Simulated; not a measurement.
# AlPH (quartet): one geometry, many settings at scale of all distances = 2.002, part 2 of 3

Gaussian basis; the settings change from run to run. Earlier steps stand in the parts before.

## Step 7: MRCISD+Q(relaxed)(7,5)/6-31G

Input file in.yaml:

```yaml
crystal:
  periodic: [false, false, false]
  atoms:
    - {symbol: Al, position_ang: [0.000000, 0.069755, 2.603725]}
    - {symbol: P, position_ang: [0.000000, -0.147436, -2.179492]}
    - {symbol: H, position_ang: [0.000000, 2.663396, -2.723817]}
basis:
  gaussian: {orbitals: 6-31G, fitting: {mean_field: def2-universal-jkfit}}
magnetization: {spin_polarized: false, initial_magnetization: 3}
correlation: {method: fic_mrcisd_q_relaxed, electrons: outside_noble_gas, active_space: {window: {electrons: 7, orbitals: 5}}}
accuracy: high
```

The run is started by

```sh
> dft run in.yaml --threads 1 --pin off --events-out ev --progress --plain --max-ram 2393MiB
```

The log of the run:

```text
Functional definition: HF
  name "HF"
  cite "Fock, Z. Phys. 61, 126 (1930) doi:10.1007/BF01340294"
  parent pbe
  exchange = exact_x
  correlation = 0
274 factors; integrals over basis functions are off by at most 1.8e-1 eV
mean field evaluation 1: about -15861.1259 eV, gradient 7.1e0 eV
mean field evaluation 2: about -15835.3750 eV, gradient 2.9e1 eV
mean field evaluation 4: about -15861.4404 eV, gradient 6.5e0 eV
mean field evaluation 8: about -15861.5332 eV, gradient 6.0e0 eV
mean field evaluation 16: about -15863.0210 eV, gradient 5.4e-8 eV
mean field evaluation 32: about -15862.7314 eV, gradient 8.8e-2 eV
mean field evaluation 64: about -15862.8935 eV, gradient 7.9e-9 eV
mean field evaluation 96: about -15862.8809 eV, gradient 1.4e0 eV
mean field evaluation 128: about -15862.4542 eV, gradient 4.0e0 eV
mean field evaluation 160: about -15862.8927 eV, gradient 8.9e-2 eV
mean field evaluation 192: about -15862.6607 eV, gradient 5.1e-1 eV
mean field evaluation 224: about -15863.0206 eV, gradient 1.2e-1 eV
mean field -15863.02100454 eV, -582.9552695750 hartree, gradient 5.4e-8 eV, S^2 3.750000; 23 other end points of the search recorded, 0 dependent functions left out
reference -15863.02100454 eV, -582.9552695750 hartree; 16, 13 occupied and 12, 15 virtual orbitals, 274 factors
state -15863.02120647 eV, -582.9552769958 hartree
contracted CI cycle   1: correlation 0.00000000 eV, 0.0000000000 hartree, residual 7.10e0 eV
contracted CI cycle   2: correlation -2.32912049 eV, -0.0855935992 hartree, residual 1.79e0 eV
contracted CI cycle   3: correlation -2.62678295 eV, -0.0965324929 hartree, residual 1.45e0 eV
contracted CI cycle   4: correlation -2.76543731 eV, -0.1016279467 hartree, residual 7.53e-1 eV
contracted CI cycle   5: correlation -2.78703979 eV, -0.1024218233 hartree, residual 3.00e-1 eV
contracted CI cycle   6: correlation -2.79063145 eV, -0.1025538144 hartree, residual 9.86e-2 eV
contracted CI cycle   7: correlation -2.79126154 eV, -0.1025769695 hartree, residual 5.55e-2 eV
contracted CI cycle   8: correlation -2.79151513 eV, -0.1025862889 hartree, residual 4.79e-2 eV
contracted CI cycle   9: correlation -2.79165258 eV, -0.1025913401 hartree, residual 2.88e-2 eV
contracted CI cycle  10: correlation -2.79172510 eV, -0.1025940051 hartree, residual 1.82e-2 eV
contracted CI cycle  11: correlation -2.79174772 eV, -0.1025948363 hartree, residual 1.07e-2 eV
contracted CI cycle  12: correlation -2.79175390 eV, -0.1025950636 hartree, residual 5.28e-3 eV
contracted CI cycle  13: correlation -2.79175549 eV, -0.1025951219 hartree, residual 3.07e-3 eV
contracted CI cycle  14: correlation -2.79175599 eV, -0.1025951402 hartree, residual 1.41e-3 eV
contracted CI cycle  15: correlation -2.79175608 eV, -0.1025951437 hartree, residual 5.97e-4 eV
contracted CI cycle  16: correlation -2.79175610 eV, -0.1025951443 hartree, residual 3.17e-4 eV
contracted CI cycle  17: correlation -2.79175610 eV, -0.1025951445 hartree, residual 1.49e-4 eV
contracted CI cycle  18: correlation -2.79175611 eV, -0.1025951445 hartree, residual 5.66e-5 eV
contracted CI cycle  19: correlation -2.79175611 eV, -0.1025951446 hartree, residual 2.39e-5 eV
contracted CI cycle  20: correlation -2.79175611 eV, -0.1025951446 hartree, residual 1.30e-5 eV
contracted CI cycle  21: correlation -2.79175611 eV, -0.1025951446 hartree, residual 7.84e-6 eV
contracted CI cycle  22: correlation -2.79175611 eV, -0.1025951446 hartree, residual 5.45e-6 eV
contracted CI cycle  23: correlation -2.79175611 eV, -0.1025951446 hartree, residual 3.93e-6 eV
contracted CI cycle  24: correlation -2.79175611 eV, -0.1025951446 hartree, residual 2.77e-6 eV
contracted CI cycle  25: correlation -2.79175611 eV, -0.1025951446 hartree, residual 2.02e-6 eV
contracted CI cycle  26: correlation -2.79175611 eV, -0.1025951446 hartree, residual 1.05e-6 eV
contracted CI cycle  27: correlation -2.79175611 eV, -0.1025951446 hartree, residual 4.80e-7 eV
contracted CI cycle  28: correlation -2.79175611 eV, -0.1025951446 hartree, residual 2.00e-7 eV
contracted CI cycle  29: correlation -2.79175611 eV, -0.1025951446 hartree, residual 1.00e-7 eV
contracted CI cycle  30: correlation -2.79175611 eV, -0.1025951446 hartree, residual 5.88e-8 eV
contracted CI cycle  31: correlation -2.79175611 eV, -0.1025951446 hartree, residual 3.80e-8 eV
contracted CI cycle  32: correlation -2.79175611 eV, -0.1025951446 hartree, residual 2.95e-8 eV
state -15863.02120647 eV, -582.9552769958 hartree; corrected -15867.41239685 eV, -583.1166502657 hartree
state -15862.89349891 eV, -582.9505838295 hartree
contracted CI cycle   1: correlation 0.00000000 eV, 0.0000000000 hartree, residual 6.36e0 eV
contracted CI cycle   2: correlation -1.45910104 eV, -0.0536209742 hartree, residual 1.74e0 eV
contracted CI cycle   3: correlation -1.58149899 eV, -0.0581190158 hartree, residual 6.45e-1 eV
contracted CI cycle   4: correlation -1.59842713 eV, -0.0587411137 hartree, residual 4.02e-1 eV
contracted CI cycle   5: correlation -1.60761608 eV, -0.0590788012 hartree, residual 3.60e-1 eV
contracted CI cycle   6: correlation -1.62461070 eV, -0.0597033420 hartree, residual 4.61e-1 eV
contracted CI cycle   7: correlation -1.63770439 eV, -0.0601845264 hartree, residual 3.14e-1 eV
contracted CI cycle   8: correlation -1.64219501 eV, -0.0603495536 hartree, residual 1.94e-1 eV
contracted CI cycle   9: correlation -1.64668403 eV, -0.0605145218 hartree, residual 3.14e-1 eV
contracted CI cycle  10: correlation -1.52530428 eV, -0.0560538983 hartree, residual 2.91e0 eV
contracted CI cycle  11: correlation -1.62528534 eV, -0.0597281344 hartree, residual 3.04e-1 eV
contracted CI cycle  12: correlation -1.62915468 eV, -0.0598703303 hartree, residual 1.68e-1 eV
contracted CI cycle  13: correlation -1.63166556 eV, -0.0599626032 hartree, residual 1.58e-1 eV
contracted CI cycle  14: correlation -1.63451098 eV, -0.0600671705 hartree, residual 2.27e-1 eV
contracted CI cycle  15: correlation -1.66044261 eV, -0.0610201405 hartree, residual 1.36e0 eV
contracted CI cycle  16: correlation -1.62352766 eV, -0.0596635409 hartree, residual 2.67e-1 eV
contracted CI cycle  17: correlation -1.62603788 eV, -0.0597557898 hartree, residual 1.30e-1 eV
contracted CI cycle  18: correlation -1.62677291 eV, -0.0597828019 hartree, residual 7.23e-2 eV
contracted CI cycle  19: correlation -1.62704484 eV, -0.0597927951 hartree, residual 4.84e-2 eV
contracted CI cycle  20: correlation -1.62724511 eV, -0.0598001549 hartree, residual 5.32e-2 eV
contracted CI cycle  21: correlation -1.62775815 eV, -0.0598190089 hartree, residual 1.21e-1 eV
contracted CI cycle  22: correlation -1.62494500 eV, -0.0597156274 hartree, residual 2.80e-1 eV
contracted CI cycle  23: correlation -1.62643831 eV, -0.0597705054 hartree, residual 7.63e-2 eV
contracted CI cycle  24: correlation -1.62668873 eV, -0.0597797082 hartree, residual 4.48e-2 eV
contracted CI cycle  25: correlation -1.62680012 eV, -0.0597838019 hartree, residual 3.16e-2 eV
contracted CI cycle  26: correlation -1.62686591 eV, -0.0597862193 hartree, residual 2.71e-2 eV
contracted CI cycle  27: correlation -1.62691134 eV, -0.0597878888 hartree, residual 1.94e-2 eV
contracted CI cycle  28: correlation -1.62693686 eV, -0.0597888269 hartree, residual 1.64e-2 eV
contracted CI cycle  29: correlation -1.62697915 eV, -0.0597903809 hartree, residual 3.11e-2 eV
contracted CI cycle  30: correlation -1.62637529 eV, -0.0597681893 hartree, residual 2.37e-1 eV
contracted CI cycle  31: correlation -1.62685895 eV, -0.0597859638 hartree, residual 2.18e-2 eV
contracted CI cycle  32: correlation -1.62687724 eV, -0.0597866360 hartree, residual 1.06e-2 eV
contracted CI cycle  33: correlation -1.62688310 eV, -0.0597868510 hartree, residual 6.49e-3 eV
contracted CI cycle  34: correlation -1.62688559 eV, -0.0597869429 hartree, residual 4.75e-3 eV
contracted CI cycle  35: correlation -1.62688806 eV, -0.0597870335 hartree, residual 6.17e-3 eV
contracted CI cycle  36: correlation -1.62689430 eV, -0.0597872628 hartree, residual 1.36e-2 eV
contracted CI cycle  37: correlation -1.62679815 eV, -0.0597837293 hartree, residual 9.00e-2 eV
contracted CI cycle  38: correlation -1.62687430 eV, -0.0597865277 hartree, residual 1.14e-2 eV
contracted CI cycle  39: correlation -1.62688094 eV, -0.0597867718 hartree, residual 7.05e-3 eV
contracted CI cycle  40: correlation -1.62688343 eV, -0.0597868632 hartree, residual 4.32e-3 eV
contracted CI cycle  41: correlation -1.62688455 eV, -0.0597869043 hartree, residual 3.19e-3 eV
contracted CI cycle  42: correlation -1.62688540 eV, -0.0597869359 hartree, residual 3.21e-3 eV
contracted CI cycle  43: correlation -1.62688627 eV, -0.0597869677 hartree, residual 3.49e-3 eV
contracted CI cycle  44: correlation -1.62688802 eV, -0.0597870319 hartree, residual 6.54e-3 eV
contracted CI cycle  45: correlation -1.62687383 eV, -0.0597865106 hartree, residual 2.48e-2 eV
contracted CI cycle  46: correlation -1.62688279 eV, -0.0597868398 hartree, residual 5.04e-3 eV
contracted CI cycle  47: correlation -1.62688389 eV, -0.0597868804 hartree, residual 2.78e-3 eV
contracted CI cycle  48: correlation -1.62688433 eV, -0.0597868964 hartree, residual 1.84e-3 eV
contracted CI cycle  49: correlation -1.62688455 eV, -0.0597869045 hartree, residual 1.63e-3 eV
contracted CI cycle  50: correlation -1.62688481 eV, -0.0597869140 hartree, residual 1.94e-3 eV
contracted CI cycle  51: correlation -1.62688556 eV, -0.0597869417 hartree, residual 4.63e-3 eV
contracted CI cycle  52: correlation -1.62688166 eV, -0.0597867981 hartree, residual 1.11e-2 eV
contracted CI cycle  53: correlation -1.62688386 eV, -0.0597868790 hartree, residual 2.38e-3 eV
contracted CI cycle  54: correlation -1.62688412 eV, -0.0597868888 hartree, residual 1.34e-3 eV
contracted CI cycle  55: correlation -1.62688422 eV, -0.0597868924 hartree, residual 8.17e-4 eV
contracted CI cycle  56: correlation -1.62688426 eV, -0.0597868939 hartree, residual 6.35e-4 eV
contracted CI cycle  57: correlation -1.62688430 eV, -0.0597868952 hartree, residual 7.08e-4 eV
contracted CI cycle  58: correlation -1.62688437 eV, -0.0597868977 hartree, residual 1.17e-3 eV
contracted CI cycle  59: correlation -1.62688521 eV, -0.0597869288 hartree, residual 9.48e-3 eV
contracted CI cycle  60: correlation -1.62688415 eV, -0.0597868898 hartree, residual 1.41e-3 eV
contracted CI cycle  61: correlation -1.62688422 eV, -0.0597868923 hartree, residual 6.17e-4 eV
contracted CI cycle  62: correlation -1.62688424 eV, -0.0597868929 hartree, residual 3.50e-4 eV
contracted CI cycle  63: correlation -1.62688424 eV, -0.0597868932 hartree, residual 2.32e-4 eV
contracted CI cycle  64: correlation -1.62688425 eV, -0.0597868933 hartree, residual 1.68e-4 eV
contracted CI cycle  65: correlation -1.62688425 eV, -0.0597868934 hartree, residual 1.80e-4 eV
contracted CI cycle  66: correlation -1.62688425 eV, -0.0597868936 hartree, residual 4.45e-4 eV
contracted CI cycle  67: correlation -1.62688423 eV, -0.0597868928 hartree, residual 6.09e-4 eV
contracted CI cycle  68: correlation -1.62688424 eV, -0.0597868931 hartree, residual 1.71e-4 eV
contracted CI cycle  69: correlation -1.62688424 eV, -0.0597868931 hartree, residual 9.39e-5 eV
contracted CI cycle  70: correlation -1.62688424 eV, -0.0597868932 hartree, residual 6.30e-5 eV
contracted CI cycle  71: correlation -1.62688424 eV, -0.0597868932 hartree, residual 4.66e-5 eV
contracted CI cycle  72: correlation -1.62688424 eV, -0.0597868932 hartree, residual 4.34e-5 eV
contracted CI cycle  73: correlation -1.62688424 eV, -0.0597868932 hartree, residual 8.67e-5 eV
contracted CI cycle  74: correlation -1.62688424 eV, -0.0597868930 hartree, residual 6.34e-4 eV
contracted CI cycle  75: correlation -1.62688424 eV, -0.0597868931 hartree, residual 6.85e-5 eV
contracted CI cycle  76: correlation -1.62688424 eV, -0.0597868932 hartree, residual 3.98e-5 eV
contracted CI cycle  77: correlation -1.62688424 eV, -0.0597868932 hartree, residual 2.95e-5 eV
contracted CI cycle  78: correlation -1.62688424 eV, -0.0597868932 hartree, residual 2.25e-5 eV
contracted CI cycle  79: correlation -1.62688424 eV, -0.0597868932 hartree, residual 1.74e-5 eV
contracted CI cycle  80: correlation -1.62688424 eV, -0.0597868932 hartree, residual 1.84e-5 eV
contracted CI cycle  81: correlation -1.62688424 eV, -0.0597868932 hartree, residual 3.86e-5 eV
contracted CI cycle  82: correlation -1.62688424 eV, -0.0597868932 hartree, residual 8.08e-5 eV
contracted CI cycle  83: correlation -1.62688424 eV, -0.0597868932 hartree, residual 1.99e-5 eV
contracted CI cycle  84: correlation -1.62688424 eV, -0.0597868932 hartree, residual 1.17e-5 eV
contracted CI cycle  85: correlation -1.62688424 eV, -0.0597868932 hartree, residual 8.38e-6 eV
contracted CI cycle  86: correlation -1.62688424 eV, -0.0597868932 hartree, residual 7.51e-6 eV
contracted CI cycle  87: correlation -1.62688424 eV, -0.0597868932 hartree, residual 1.10e-5 eV
contracted CI cycle  88: correlation -1.62688424 eV, -0.0597868932 hartree, residual 3.02e-5 eV
contracted CI cycle  89: correlation -1.62688424 eV, -0.0597868932 hartree, residual 3.12e-5 eV
contracted CI cycle  90: correlation -1.62688424 eV, -0.0597868932 hartree, residual 1.02e-5 eV
contracted CI cycle  91: correlation -1.62688424 eV, -0.0597868932 hartree, residual 6.69e-6 eV
contracted CI cycle  92: correlation -1.62688424 eV, -0.0597868932 hartree, residual 5.16e-6 eV
contracted CI cycle  93: correlation -1.62688424 eV, -0.0597868932 hartree, residual 4.81e-6 eV
contracted CI cycle  94: correlation -1.62688424 eV, -0.0597868932 hartree, residual 5.78e-6 eV
contracted CI cycle  95: correlation -1.62688424 eV, -0.0597868932 hartree, residual 1.46e-5 eV
contracted CI cycle  96: correlation -1.62688424 eV, -0.0597868932 hartree, residual 2.28e-5 eV
contracted CI cycle  97: correlation -1.62688424 eV, -0.0597868932 hartree, residual 6.67e-6 eV
contracted CI cycle  98: correlation -1.62688424 eV, -0.0597868932 hartree, residual 3.96e-6 eV
contracted CI cycle  99: correlation -1.62688424 eV, -0.0597868932 hartree, residual 2.46e-6 eV
contracted CI cycle 100: correlation -1.62688424 eV, -0.0597868932 hartree, residual 2.04e-6 eV
contracted CI cycle 101: correlation -1.62688424 eV, -0.0597868932 hartree, residual 2.09e-6 eV
contracted CI cycle 102: correlation -1.62688424 eV, -0.0597868932 hartree, residual 2.77e-6 eV
contracted CI cycle 103: correlation -1.62688424 eV, -0.0597868932 hartree, residual 7.82e-6 eV
contracted CI cycle 104: correlation -1.62688424 eV, -0.0597868932 hartree, residual 7.41e-6 eV
contracted CI cycle 105: correlation -1.62688424 eV, -0.0597868932 hartree, residual 2.49e-6 eV
contracted CI cycle 106: correlation -1.62688424 eV, -0.0597868932 hartree, residual 1.44e-6 eV
contracted CI cycle 107: correlation -1.62688424 eV, -0.0597868932 hartree, residual 1.02e-6 eV
contracted CI cycle 108: correlation -1.62688424 eV, -0.0597868932 hartree, residual 7.76e-7 eV
contracted CI cycle 109: correlation -1.62688424 eV, -0.0597868932 hartree, residual 5.55e-7 eV
contracted CI cycle 110: correlation -1.62688424 eV, -0.0597868932 hartree, residual 5.97e-7 eV
contracted CI cycle 111: correlation -1.62688424 eV, -0.0597868932 hartree, residual 1.79e-6 eV
contracted CI cycle 112: correlation -1.62688424 eV, -0.0597868932 hartree, residual 1.30e-6 eV
contracted CI cycle 113: correlation -1.62688424 eV, -0.0597868932 hartree, residual 4.49e-7 eV
state -15862.89349891 eV, -582.9505838295 hartree; corrected -15864.72041865 eV, -583.0177218916 hartree
state -15863.02120647 eV, -582.9552769958 hartree; corrected -15867.41239685 eV, -583.1166502657 hartree
state -15862.64139259 eV, -582.9413190932 hartree
contracted CI cycle   1: correlation 0.00000000 eV, 0.0000000000 hartree, residual 7.78e0 eV
contracted CI cycle   2: correlation -2.74704806 eV, -0.1009521542 hartree, residual 3.39e0 eV
contracted CI cycle   3: correlation -3.35782273 eV, -0.1233977094 hartree, residual 1.60e0 eV
contracted CI cycle   4: correlation -3.47412776 eV, -0.1276718402 hartree, residual 8.20e-1 eV
contracted CI cycle   5: correlation -3.50201934 eV, -0.1286968371 hartree, residual 3.92e-1 eV
contracted CI cycle   6: correlation -3.50978145 eV, -0.1289820892 hartree, residual 2.37e-1 eV
contracted CI cycle   7: correlation -3.51289685 eV, -0.1290965783 hartree, residual 1.50e-1 eV
contracted CI cycle   8: correlation -3.51381274 eV, -0.1291302363 hartree, residual 7.40e-2 eV
contracted CI cycle   9: correlation -3.51398494 eV, -0.1291365647 hartree, residual 2.36e-2 eV
contracted CI cycle  10: correlation -3.51400219 eV, -0.1291371985 hartree, residual 6.70e-3 eV
contracted CI cycle  11: correlation -3.51400415 eV, -0.1291372707 hartree, residual 4.31e-3 eV
contracted CI cycle  12: correlation -3.51400546 eV, -0.1291373189 hartree, residual 4.61e-3 eV
contracted CI cycle  13: correlation -3.51400731 eV, -0.1291373869 hartree, residual 4.16e-3 eV
contracted CI cycle  14: correlation -3.51400807 eV, -0.1291374149 hartree, residual 2.05e-3 eV
contracted CI cycle  15: correlation -3.51400824 eV, -0.1291374209 hartree, residual 1.07e-3 eV
contracted CI cycle  16: correlation -3.51400830 eV, -0.1291374231 hartree, residual 6.55e-4 eV
contracted CI cycle  17: correlation -3.51400832 eV, -0.1291374237 hartree, residual 3.44e-4 eV
contracted CI cycle  18: correlation -3.51400832 eV, -0.1291374240 hartree, residual 1.85e-4 eV
contracted CI cycle  19: correlation -3.51400832 eV, -0.1291374240 hartree, residual 9.50e-5 eV
contracted CI cycle  20: correlation -3.51400832 eV, -0.1291374240 hartree, residual 5.49e-5 eV
contracted CI cycle  21: correlation -3.51400832 eV, -0.1291374240 hartree, residual 3.71e-5 eV
contracted CI cycle  22: correlation -3.51400832 eV, -0.1291374240 hartree, residual 3.18e-5 eV
contracted CI cycle  23: correlation -3.51400832 eV, -0.1291374240 hartree, residual 2.47e-5 eV
contracted CI cycle  24: correlation -3.51400832 eV, -0.1291374240 hartree, residual 1.22e-5 eV
contracted CI cycle  25: correlation -3.51400832 eV, -0.1291374240 hartree, residual 6.42e-6 eV
contracted CI cycle  26: correlation -3.51400832 eV, -0.1291374240 hartree, residual 3.63e-6 eV
contracted CI cycle  27: correlation -3.51400832 eV, -0.1291374240 hartree, residual 2.39e-6 eV
contracted CI cycle  28: correlation -3.51400832 eV, -0.1291374240 hartree, residual 1.62e-6 eV
contracted CI cycle  29: correlation -3.51400832 eV, -0.1291374240 hartree, residual 8.49e-7 eV
contracted CI cycle  30: correlation -3.51400832 eV, -0.1291374240 hartree, residual 3.17e-7 eV
contracted CI cycle  31: correlation -3.51400832 eV, -0.1291374240 hartree, residual 1.65e-7 eV
contracted CI cycle  32: correlation -3.51400832 eV, -0.1291374240 hartree, residual 7.51e-8 eV
state -15862.64139259 eV, -582.9413190932 hartree; corrected -15867.77930709 eV, -583.1301339685 hartree
state -15862.64139259 eV, -582.9413190932 hartree; corrected -15867.77930709 eV, -583.1301339685 hartree
the orbitals are reached from a further start. From the first start the search ends at -15863.02120647 eV, -582.9552769958 hartree
WARN: 2 active orbitals are nearly empty or full. The corrections depend on them more than the energy does, and are more stable in an active space without them
WARN: the results are in doubt because another end's mean lies 0.380 eV lower, and its corrected mean 0.367 eV higher
Total energy: -15867.77930709 eV, -583.1301339685 hartree
In doubt: another end's mean lies 0.380 eV lower, and its corrected mean 0.367 eV higher
```

It took 11 s on 1 thread of Arm Neoverse V1, shared host.

From the report: 6 determinants; active occupations 2.00, 2.00, 1.00, 1.00, 1.00. Mind the lines of doubt at the end of the log.

[end of part 2 of 3]
